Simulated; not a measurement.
# The cluster SiSn2− (doublet): a spread of methods and bases

How do the results and run time of the cluster SiSn2− (doublet) respond when the settings are drawn wide?

Program: an electronic-structure code, Gaussian basis. Level of theory: the settings change from run to run. These are calculated values, not measurements.

**1. The geometry**

The geometry comes from an earlier relaxation with r2SCAN-D4 in a triple-zeta def2 set; it is a stationary point. Sn takes a core potential in def2 sets; no spin-orbit term is included.

3 atoms, charge -1, spin multiplicity 2.

Atoms are counted from 1 here; the program's logs count them from 0.

Bond lengths: Si1–Sn2 2.507 Å, Si1–Sn3 2.509 Å. Angles: Sn2–Si1–Sn3 72.5°.

**2. PBE0/ANO-RCC-VTZP**

Set apart from the defaults: a point charge of 0.50 e beside it, D3(BJ) with three-body dispersion.

The input, in.yaml:

```yaml
crystal:
  periodic: [false, false, false]
  atoms:
    - {symbol: Si, position_ang: [1.247122, -0.477466, 0.185633]}
    - {symbol: Sn, position_ang: [-1.073312, -1.107705, -0.525016]}
    - {symbol: Sn, position_ang: [-0.173810, 1.585161, 0.339383]}
basis:
  gaussian: {orbitals: ANO-RCC-VTZP, point_charges: [{charge: 0.50, position_ang: [4.988, -0.105, -0.775]}]}
total_charge: -1
magnetization: {spin_polarized: true, initial_magnetization: 1}
hamiltonian: {xc: {name: PBE0}, dispersion: d3bjatm}
scf: {omitted_lower_state_checks: [starts]}
```

On the command line:

```
> dft run in.yaml --threads 4 --pin off --events-out ev --progress --plain --max-ram 3916MiB
```

Output:

```text
Functional definition: PBE0
  name "PBE0"
  cite "Adamo & Barone, J. Chem. Phys. 110, 6158 (1999) doi:10.1063/1.478522"
  cite "Perdew, Burke & Ernzerhof, Phys. Rev. Lett. 77, 3865 (1996) doi:10.1103/PhysRevLett.77.3865"
  parent pbe
  parameter a = 0.25
  parameter kappa = 0.804
  parameter beta = 0.06672455060314922
  exchange = (1 - a)*pbe_x(kappa = kappa, mu = beta*pi^2/3) + a*exact_x
  correlation = pbe_c(beta = beta)
these checks for a lower state are left out or cut short: starts
1330 factors; integrals over basis functions are off by at most 7.4e-4 eV
mean field evaluation 1: about -344017.7607 eV, gradient 1.3e1 eV
mean field evaluation 2: about -344013.0197 eV, gradient 2.8e1 eV
mean field evaluation 4: about -344018.8611 eV, gradient 1.5e0 eV
mean field evaluation 8: about -344018.8825 eV, gradient 1.1e-1 eV
mean field evaluation 16: about -344018.8828 eV, gradient 2.1e-3 eV
mean field evaluation 32: about -344018.8828 eV, gradient 1.5e-5 eV
mean field -344018.88275517 eV, -12642.4607568788 hartree, gradient 1.5e-5 eV, S^2 0.761522; 0 other end points of the search recorded, 0 dependent functions left out
reference -344018.88279011 eV, -12642.4607581625 hartree; 58, 57 occupied and 112, 113 virtual orbitals, 1330 factors
Total energy: -344019.02341234 eV, -12642.4659259343 hartree
Relativity: scalar
Checks for a lower state left out: starts
```

Wall time 8.5 s (4 threads of Intel Xeon 6975P-C, shared host); peak memory 0.88 GiB.

⟨S²⟩ 0.762.

**3. PBEsol/x2c-TZVPPall**

Options: restricted open-shell orbitals, D3(BJ) dispersion, the search for lower states set to light.

The input, in.yaml:

```yaml
crystal:
  periodic: [false, false, false]
  atoms:
    - {symbol: Si, position_ang: [1.247122, -0.477466, 0.185633]}
    - {symbol: Sn, position_ang: [-1.073312, -1.107705, -0.525016]}
    - {symbol: Sn, position_ang: [-0.173810, 1.585161, 0.339383]}
basis:
  gaussian: {orbitals: x2c-TZVPPall}
total_charge: -1
magnetization: {spin_polarized: false, initial_magnetization: 1}
hamiltonian: {xc: {name: PBEsol}, dispersion: d3bj}
scf: {lower_state_search: light}
```

Same command.

Output, shortened:

```text
Functional definition: PBEsol
  name "PBEsol"
  cite "Perdew et al., Phys. Rev. Lett. 100, 136406 (2008) doi:10.1103/PhysRevLett.100.136406"
  cite "Perdew, Burke & Ernzerhof, Phys. Rev. Lett. 77, 3865 (1996) doi:10.1103/PhysRevLett.77.3865"
  parent pbesol
[...]
1438 factors; their error is unknown
[...]
mean field -343850.57187057 eV, -12636.2754459548 hartree, gradient 1.9e-5 eV, S^2 0.750000; 10 other end points of the search recorded, 0 dependent functions left out
reference -343850.57189571 eV, -12636.2754468786 hartree; 58, 57 occupied and 104, 105 virtual orbitals, 1438 factors
Total energy: -343850.64799195 eV, -12636.2782433641 hartree
Relativity: scalar
```

Wall time 8 s (4 threads of Intel Xeon 6975P-C, shared host).

**4. r2SCAN0/x2c-TZVPPall**

Set apart from the defaults: restricted open-shell orbitals, D3(BJ) with three-body dispersion.

in.yaml: that of step 3 with these lines changed.

```diff
@@ -10,3 +10,3 @@
 magnetization: {spin_polarized: false, initial_magnetization: 1}
-hamiltonian: {xc: {name: PBEsol}, dispersion: d3bj}
-scf: {lower_state_search: light}
+hamiltonian: {xc: {name: r2SCAN0}, dispersion: d3bjatm}
+output: {forces: true}
```

Same command.

Output, shortened:

```text
Functional definition: r2SCAN0
  name "r2SCAN0"
  cite "Bursch, Neugebauer, Ehlert & Grimme, J. Chem. Phys. 156, 134105 (2022) doi:10.1063/5.0086040"
  cite "Furness, Kaplan, Ning, Perdew & Sun, J. Phys. Chem. Lett. 11, 8208 (2020) doi:10.1021/acs.jpclett.0c02405"
  cite "Furness, Kaplan, Ning, Perdew & Sun, J. Phys. Chem. Lett. 11, 9248 (2020) doi:10.1021/acs.jpclett.0c03077"
  parent r2scan
[...]
1416 factors; integrals over basis functions are off by at most 6.8e-4 eV
[...]
mean field -344045.28952799 eV, -12643.4311878806 hartree, gradient 1.6e-5 eV, S^2 0.750000; 5 other end points of the search recorded, 0 dependent functions left out
[...]
reference -344045.28953616 eV, -12643.4311881809 hartree; 58, 57 occupied and 104, 105 virtual orbitals, 1416 factors
Total energy: -344045.33869743 eV, -12643.4329948243 hartree
Relativity: scalar
Atom 0 at     1.247122    -0.477466     0.185633 Å, force    -0.157102     0.070042    -0.021004 eV/Å
Atom 1 at    -1.073312    -1.107705    -0.525016 Å, force     0.133706     0.150676     0.068454 eV/Å
Atom 2 at    -0.173810     1.585161     0.339383 Å, force     0.023396    -0.220718    -0.047450 eV/Å
Dipole moment:    -0.395816     0.151948    -0.058819 e Å
```

Wall time 8.5 s (4 threads of Intel Xeon 6975P-C, shared host); peak memory 0.73 GiB.

Largest force 0.227 eV/Å.

**5. B3LYP/def2-SVP**

This run has D4 dispersion.

The input, in.yaml:

```yaml
crystal:
  periodic: [false, false, false]
  atoms:
    - {symbol: Si, position_ang: [1.247122, -0.477466, 0.185633]}
    - {symbol: Sn, position_ang: [-1.073312, -1.107705, -0.525016]}
    - {symbol: Sn, position_ang: [-0.173810, 1.585161, 0.339383]}
basis:
  gaussian: {orbitals: def2-SVP}
total_charge: -1
magnetization: {spin_polarized: true, initial_magnetization: 1}
hamiltonian: {xc: {name: B3LYP}, dispersion: d4}
scf: {omitted_lower_state_checks: [starts]}
```

The command is unchanged.

Output, shortened:

```text
Functional definition: B3LYP
  name "B3LYP"
  cite "Stephens, Devlin, Chabalowski & Frisch, J. Phys. Chem. 98, 11623 (1994) doi:10.1021/j100096a001"
  cite "Becke, Phys. Rev. A 38, 3098 (1988) doi:10.1103/PhysRevA.38.3098"
  cite "Lee, Yang & Parr, Phys. Rev. B 37, 785 (1988) doi:10.1103/PhysRevB.37.785"
  cite "Vosko, Wilk & Nusair, Can. J. Phys. 58, 1200 (1980) doi:10.1139/p80-159"
[...]
850 factors; integrals over basis functions are off by at most 3.2e-4 eV
[...]
mean field -19543.72003208 eV, -718.2184639699 hartree, gradient 1.1e-5 eV, S^2 0.756726; 0 other end points of the search recorded, 0 dependent functions left out
reference -19543.72023011 eV, -718.2184712470 hartree; 30, 29 occupied and 40, 41 virtual orbitals, 850 factors
Total energy: -19544.01016761 eV, -718.2291262539 hartree
Checks for a lower state left out: starts
```

It took 0.75 s on 4 threads of Intel Xeon 6975P-C, shared host.

⟨S²⟩ 0.757.

**6. The runs in one table**

```
               level  charge  multiplicity               geometry  functions  energy (eV)    time
   PBE0/ANO-RCC-VTZP      -1             2  relaxed, point charge        170  -344019.023   8.5 s
 PBEsol/x2c-TZVPPall      -1             2                relaxed        162  -343850.648     8 s
r2SCAN0/x2c-TZVPPall      -1             2                relaxed        162  -344045.339   8.5 s
      B3LYP/def2-SVP      -1             2                relaxed         70   -19544.010  0.75 s
```

**7. What came out**

| quantity | value |
| --- | --- |
| runs | 4 |
| quickest | B3LYP/def2-SVP, 0.75 s |
| slowest | PBE0/ANO-RCC-VTZP, 8.5 s |
| spread of total energies, same state and geometry | 324501.3 eV |

What this shows: Run time spans a factor of 11, from B3LYP/def2-SVP to PBE0/ANO-RCC-VTZP. The jobs differ in tasks and options as well as level. The totals spread over 324501 eV; they can't be compared across methods or bases. Some of these runs are scalar-relativistic and others not, which shifts the totals of all-electron atoms past neon by several eV an atom and more; core potentials, where a basis has them, take the core out of the total altogether. 
